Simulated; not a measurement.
With PBE (plane waves, PAW), Ni in the fcc (Cu type) structure (Fm-3m) relaxes to a = 3.519 Å. Ni has 12 nearest neighbours from 2.49 Å (cuboctahedral).

Electronic character: metallic (no gap). The magnetic state found is ferromagnetic.

Measured, for comparison: a (Å) 3.508 [static lattice; 0 K; as given in Daniel Mejia-Rodriguez, S. B. Trickey, Physical review. B. (2018), arXiv:1807.09216] against 3.519. The calculation is for a static lattice.

Symmetry was held in the PBE relaxation. The final state is ferromagnetic, chosen from 3 collinear starts compared on coarse meshes (ties went to the first, and starts can fall back to one state), not a proven ground state. Textbook magnetic order: ferromagnetic.

Potentials: the earlier of the program's two PAW sets.
